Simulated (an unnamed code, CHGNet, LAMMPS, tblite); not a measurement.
**Ladder of methods for the lattice constant a of zinc-blende CdTe**

Reference value: 6.48 Å (measured, room temperature, not corrected to a static lattice; as tabulated in Lucero et al. (2012), arXiv:1111.4515).

Question: What do BOP CdTe.bop.table, IPEA1-xTB, CHGNet 0.3.0, LDA, PBE, PBE-D3(BJ), r²SCAN, PBE0, Hartree–Fock give, and how far is each from the reference?

Answer: 
| level (code) | value (Å) | difference (%) |
|---|---|---|
| BOP CdTe.bop.table (LAMMPS) | 6.829 | +5.39 |
| IPEA1-xTB (tblite) | 6.464 | -0.25 |
| CHGNet 0.3.0 | 6.635 | +2.39 |
| LDA (unnamed code) | 6.409 | -1.10 |
| PBE (unnamed code) | 6.618 | +2.13 |
| PBE-D3(BJ) (unnamed code) | 6.517 | +0.57 |
| r²SCAN (unnamed code) | 6.558 | +1.20 |
| PBE0 (unnamed code) | 6.557 | +1.19 |
| Hartree–Fock (unnamed code) | 6.752 | +4.20 |

Leaving aside IPEA1-xTB (doubt noted below): The reference is not for a static lattice or low temperature, so close values are not ranked against it. Off by more than 1.25 %, or 1.75 % on the side where a correction would as a rule narrow the miss (bounds picked here): BOP CdTe.bop.table (+5.39 %), Hartree–Fock (+4.20 %), CHGNet 0.3.0 (+2.39 %), PBE (+2.13 %).

The measured value isn't corrected to a static lattice, so vibrations enter the comparison. A static lattice is as a rule a little smaller than the measured one.  IPEA1-xTB: this parameter set was refitted to ionisation energies, not structures. IPEA1-xTB: the run uses a supercell at the zone centre in place of a k mesh. Hartree–Fock: the cell's volume is over a tenth larger than the measured one, in the same zinc-blende structure; the method leaves out electron correlation, dispersion included, which as a rule makes such lattices too large. Cutoffs and k meshes differ between the levels. The unnamed code's density-functional and Hartree–Fock values are scalar-relativistic unless marked +SOC, with PAW data made under PBE.

Empirical potentials (BOP CdTe.bop.table) are fitted to chosen data: where that held the value shown, agreement is built in, and what lay outside the fit can be far off. Machine-learned potentials (CHGNet 0.3.0) are trained on DFT data: a solid inside that data is no test of them.

Differences are worked out from the printed values.

The unnamed code is an electronic-structure program.
